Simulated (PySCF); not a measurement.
# C2H2F2O2: NMR shifts and spin-spin couplings

Aim: predict the NMR shifts and spin-spin couplings of C2H2F2O2 (`O=C(O)C(F)F`).

Programs: PySCF 2.14.0, with density-fitted response routines of our own. Each step states its level of theory. These are calculated values for one molecule in the gas phase, unless marked as measured. Atoms are numbered from 0 throughout.

**The experiment to reproduce.**

Wikipedia, Fluorine-19 nuclear magnetic resonance spectroscopy reports: 19F shift of F4, F5 against CFCl3 (phase not stated) -127 ppm.

The results are compared with them further down.

### Step 1. The starting structure

8 atoms, charge 0, multiplicity 1; geometry from: GFN2-xTB.

Bonds of the start (Å): O0–C1 1.19, C1–O2 1.33, C1–C3 1.55, C3–F4 1.34, C3–F5 1.35, O2–H6 0.97, C3–H7 1.10.

### Step 2. Shielding tensors: PBE0/pcSseg-1

The job: settings as JSON, then the geometry in Å.

```
{"job": {"kind": "nmr", "xc": "PBE0", "basis": "pcSseg-1"}, "charge": 0, "multiplicity": 1}
O      0.957385    -1.341143    -0.575773
C      0.551882    -0.330994    -0.091222
O      1.297734     0.601774     0.485292
C     -0.935787     0.082146    -0.017879
F     -1.721411    -0.870277    -0.546632
F     -1.134736     1.213763    -0.729360
H      2.243888     0.384845     0.429279
H     -1.249899     0.269298     1.021732
```

Method: GIAO PBE0/pcSseg-1 NMR shielding, non-relativistic, gas phase.

Output:

```text
coarse grid: 7760 points
cycle   1  E = -426.7989588964  dE =  1.119e+00  |g| = 1.108e+00  |ddm| = 2.490e+00
cycle   2  E = -426.2949810577  dE =  5.040e-01  |g| = 2.027e+00  |ddm| = 1.810e+00
cycle   3  E = -426.9978410947  dE = -7.029e-01  |g| = 3.115e-01  |ddm| = 1.334e+00
cycle   4  E = -427.0133826361  dE = -1.554e-02  |g| = 1.088e-01  |ddm| = 2.281e-01
cycle   5  E = -427.0153634748  dE = -1.981e-03  |g| = 1.535e-02  |ddm| = 6.323e-02
cycle   6  E = -427.0154108478  dE = -4.737e-05  |g| = 4.044e-03  |ddm| = 1.309e-02
cycle   7  E = -427.0154139864  dE = -3.139e-06  |g| = 7.837e-04  |ddm| = 3.050e-03
final grid: 78784 points
cycle   8  E = -427.0842398445  dE = -2.034e-05  |g| = 1.133e-02  |ddm| = 1.514e-02
cycle   9  E = -427.0841937066  dE =  4.614e-05  |g| = 1.984e-02  |ddm| = 1.614e-02
cycle  10  E = -427.0842606967  dE = -6.699e-05  |g| = 2.316e-03  |ddm| = 1.103e-02
cycle  11  E = -427.0842616427  dE = -9.460e-07  |g| = 2.536e-04  |ddm| = 1.361e-03
cycle  12  E = -427.0842616525  dE = -9.846e-09  |g| = 7.298e-05  |ddm| = 1.758e-04
cycle  13  E = -427.0842616536  dE = -1.069e-09  |g| = 1.477e-05  |ddm| = 6.175e-05
cycle  14  E = -427.0842616536  dE = -3.877e-11  |g| = 3.232e-06  |ddm| = 1.104e-05
converged SCF energy = -427.0842616536

GIAO shielding tensors (ppm)
atom      isotropic    diamagn.    paramagn.     s11        s22        s33       span
  0 O     -103.141     399.832    -502.973   -342.474   -261.412    294.461    636.935
  1 C       20.145     250.535    -230.390    -84.803     70.004     75.234    160.037
  2 O      136.128     392.185    -256.057    -16.304    176.911    247.778    264.082
  3 C       73.000     237.530    -164.531     54.052     70.543     94.404     40.351
  4 F      319.962     469.100    -149.138    218.580    342.510    398.797    180.218
  5 F      316.351     470.671    -154.320    193.676    347.106    408.272    214.596
  6 H       25.143      29.842      -4.699     19.850     22.188     33.391     13.541
  7 H       25.480      26.695      -1.215     22.510     25.192     28.737      6.227
```

Run time: 6.8 s. Hardware: 1 thread, shared host.

Shifts follow as δ = σ(reference) − σ, with reference shieldings (ppm) from runs at the same level and on the same kind of geometry: 1H TMS 31.72, 13C TMS 186.9, 19F CFCl3 170.9, 17O H2O 336.1. The references are single molecules in the gas phase, so shifts against H2O, NH3, PH3, H3PO4 or CFCl3 are not on the usual liquid scales and can be off by tens of ppm. Atoms listed in one row are averaged.

```
 atoms                                           environment  σ (ppm)  δ (ppm)  δ scaled to CDCl3  measured
    C1                                carboxylic acid carbon     20.1    166.8              160.9         –
    C3                 sp3 CH bonded to 2 F, α to a carbonyl     73.0    113.9              109.3         –
    H6                   hydrogen on an acid hydroxyl oxygen    25.14     6.57                  –         –
    H7  hydrogen on an sp3 CH bonded to 2 F, α to a carbonyl    25.48     6.24               5.99         –
    O0                                       carbonyl oxygen   -103.1    439.2                  –         –
    O2                                  acid hydroxyl oxygen    136.1    200.0                  –         –
F4, F5                               fluorine of a CF2 group    318.2   -147.2                  –    -127.0
```

The scaled column applies a straight-line fit of computed shieldings to shifts measured in CDCl3, and one for carbons that bear F (root-mean-square error 0.16 ppm for H, 1.9 ppm for C).

Sources of the measured values: Wikipedia, Fluorine-19 nuclear magnetic resonance spectroscopy, against CFCl3.

Charges from the same density, by scheme (e):

| atoms | Mulliken | IAO | Hirshfeld | ESP fit |
| --- | --- | --- | --- | --- |
| O0 | -0.36 | -0.42 | -0.25 | -0.50 |
| C1 | 0.37 | 0.51 | 0.20 | 0.65 |
| O2 | -0.36 | -0.47 | -0.16 | -0.63 |
| C3 | 0.54 | 0.41 | 0.15 | 0.37 |
| F4, F5 | -0.28 | -0.28 | -0.10 | -0.21 |

Mayer bond orders: O0–C1 2.02, C1–O2 1.15, C1–C3 0.87, C3–F4 1.00, C3–F5 0.97.

### Step 3. Indirect couplings: B3LYP/pcJ-1

Settings changed since step 2:

```diff
@@ -1,2 +1,2 @@
-{"job": {"kind": "nmr", "xc": "PBE0", "basis": "pcSseg-1"}, "charge": 0, "multiplicity": 1}
+{"job": {"kind": "j", "xc": "B3LYP", "basis": "pcJ-1"}, "charge": 0, "multiplicity": 1}
 O      0.957385    -1.341143    -0.575773
```

Method: B3LYP/pcJ-1 indirect spin-spin coupling, non-relativistic, gas phase.

Output:

```text
coarse grid: 7760 points
cycle   1  E = -427.2471149384  dE =  1.092e+00  |g| = 1.195e+00  |ddm| = 2.436e+00
cycle   2  E = -426.5662620786  dE =  6.809e-01  |g| = 2.315e+00  |ddm| = 2.006e+00
cycle   3  E = -427.4617208609  dE = -8.955e-01  |g| = 3.809e-01  |ddm| = 1.528e+00
cycle   4  E = -427.4841516350  dE = -2.243e-02  |g| = 1.422e-01  |ddm| = 2.753e-01
cycle   5  E = -427.4873906326  dE = -3.239e-03  |g| = 2.198e-02  |ddm| = 7.877e-02
cycle   6  E = -427.4874872183  dE = -9.659e-05  |g| = 5.440e-03  |ddm| = 1.835e-02
cycle   7  E = -427.4874927555  dE = -5.537e-06  |g| = 8.982e-04  |ddm| = 3.936e-03
final grid: 78784 points
cycle   8  E = -427.5577142970  dE = -1.778e-04  |g| = 7.461e-03  |ddm| = 1.142e-02
cycle   9  E = -427.5576943024  dE =  1.999e-05  |g| = 1.310e-02  |ddm| = 9.775e-03
cycle  10  E = -427.5577212351  dE = -2.693e-05  |g| = 1.964e-03  |ddm| = 7.267e-03
cycle  11  E = -427.5577217382  dE = -5.031e-07  |g| = 1.032e-03  |ddm| = 1.572e-03
cycle  12  E = -427.5577219041  dE = -1.659e-07  |g| = 7.137e-05  |ddm| = 5.127e-04
cycle  13  E = -427.5577219048  dE = -6.287e-10  |g| = 3.364e-05  |ddm| = 4.928e-05
cycle  14  E = -427.5577219049  dE = -1.700e-10  |g| = 4.795e-06  |ddm| = 1.873e-05
converged SCF energy = -427.5577219049

Indirect spin-spin couplings (Hz)
  i      j    bonds     total        FC       PSO       DSO        SD
  0 O    1 C    1     27.952    17.143    13.873    -0.115    -2.948
  0 O    2 O    2     -7.392    -0.699    -7.912    -0.039     1.259
  0 O    3 C    2     -4.153    -3.277    -0.229     0.009    -0.656
  0 O    4 F    3     -1.648    -1.193    -0.008     0.001    -0.448
  0 O    5 F    3      8.233    -0.630     6.986     0.191     1.687
  0 O    6 H    3      2.216    -0.890     2.521     0.068     0.517
  0 O    7 H    3     -1.310    -1.070    -0.388     0.260    -0.112
  1 C    2 O    1     33.224    26.113     6.958    -0.157     0.310
  1 C    3 C    1     84.370    83.750    -0.912     0.431     1.101
  1 C    4 F    2     33.258    31.777    -0.309     0.181     1.608
  1 C    5 F    2     24.079    28.464    -5.125     0.224     0.515
  1 C    6 H    2     -5.705    -4.102    -0.947    -0.514    -0.142
  1 C    7 H    2      6.196     6.030    -0.097     0.224     0.040
  2 O    3 C    2    -30.642   -30.774     0.073    -0.040     0.098
  2 O    4 F    3     -3.220    -3.027     0.048     0.215    -0.457
  2 O    5 F    3      1.336     0.942     0.201    -0.021     0.215
  2 O    6 H    1    -81.669   -71.462    -9.795    -0.375    -0.038
  2 O    7 H    3      1.319     1.330     0.024    -0.056     0.022
  3 C    4 F    1   -312.179  -304.552   -20.252     1.056    11.569
  3 C    5 F    1   -315.033  -318.116   -11.725     1.065    13.742
  3 C    6 H    3     12.408    12.411     0.587    -0.629     0.039
  3 C    7 H    1    189.467   188.720    -1.107     1.528     0.326
  4 F    5 F    2    285.073    55.127   135.582    -0.634    94.997
  4 F    6 H    4      5.087     5.342     1.782    -2.081     0.043
  4 F    7 H    2     59.648    63.024     0.972    -0.982    -3.366
  5 F    6 H    4     -0.499    -0.712     2.260    -2.020    -0.026
  5 F    7 H    2     57.550    60.068     1.939    -0.893    -3.564
  6 H    7 H    4     -0.881    -0.759     2.347    -2.458    -0.011
```

It took 18 s on 1 thread, shared host.

Couplings of 1 Hz or more, nine at most for each number of bonds, with means over like pairs (isotopes 13C, 19F, 1H, 17O):

| pair | bonds | J (Hz) | Fermi contact (Hz) | dihedral (°) |
| --- | --- | --- | --- | --- |
| C3–F4 | 1 | -313.6 | -311.3 | – |
| C3–H7 | 1 | 189.5 | 188.7 | – |
| C1–C3 | 1 | 84.4 | 83.8 | – |
| O2–H6 | 1 | -81.7 | -71.5 | – |
| C1–O2 | 1 | 33.2 | 26.1 | – |
| O0–C1 | 1 | 28.0 | 17.1 | – |
| F4–F5 | 2 | 285.1 | 55.1 | – |
| F4–H7 | 2 | 58.6 | 61.5 | – |
| O2–C3 | 2 | -30.6 | -30.8 | – |
| C1–F4 | 2 | 28.7 | 30.1 | – |
| O0–O2 | 2 | -7.4 | -0.7 | – |
| C1–H7 | 2 | 6.2 | 6.0 | – |
| C1–H6 | 2 | -5.7 | -4.1 | – |
| O0–C3 | 2 | -4.2 | -3.3 | – |
| C3–H6 | 3 | 12.4 | 12.4 | -178 |
| O0–F4 | 3 | 3.3 | -0.9 | – |
| O0–H6 | 3 | 2.2 | -0.9 | 3 |
| O2–H7 | 3 | 1.3 | 1.3 | -56 |
| O0–H7 | 3 | -1.3 | -1.1 | 123 |
| F4–H6 | 4 | 2.3 | 2.3 | – |

Quadrupole couplings from the field gradients of the same density:

```
atom  isotope  eQq/h (MHz)     η
  O2      17O       -9.811  0.40
  O0      17O        9.769  0.31
```

Shifts (PBE0/pcSseg-1, scaled to CDCl3 for protons on carbon, raw for the others) and these couplings together give the proton spectrum at 400 MHz below. H–H couplings in it are scaled by factors fitted to measured ones, so they differ from the table.

1H NMR δ 6.57 (br s, 1H), 5.99 (t, J = 58.6 Hz, 1H).

### Step 4. Outcome

| quantity | value |
| --- | --- |
| 13C shifts against TMS (PBE0/pcSseg-1) | 166.8, 113.9 ppm |
| 1H shifts against TMS (PBE0/pcSseg-1) | 6.57, 6.24 ppm |
| 17O shifts against H2O (PBE0/pcSseg-1) | 439.2, 200.0 ppm |
| 19F shifts against CFCl3 (PBE0/pcSseg-1, means over atoms taken as alike) | -147.2 ppm |
| measured, and computed on the same scale | F4 δ -127.0, -147.2 ppm |
| largest coupling of the table (B3LYP/pcJ-1) | 1J(C,F) C3–F4, -313.6 Hz |

In words: C1 (carboxylic acid carbon) lies farthest downfield among carbon, at 166.8 ppm; it is a carbonyl in resonance with an O or N lone pair, the region of acids, esters and amides. At PBE0/pcSseg-1: The largest span, 637 ppm, is at O0, where the paramagnetic term is -503 ppm. The one measured 19F shift is missed by -20.2 ppm (computed less measured, unscaled). Vibration, temperature and solvent are missing from the calculation, so part of the miss against the measured shifts is not the functional's. Of the pairs tabulated at B3LYP/pcJ-1, C3–F4 (mean over like pairs) couples most strongly (-313.6 Hz; Fermi contact -311.3 Hz). Density functionals describe couplings to fluorine poorly, F–F couplings above all, so those rows are rough. The acid proton is that of the lone molecule; in solution hydrogen bonds move it to about 10 to 13 ppm.
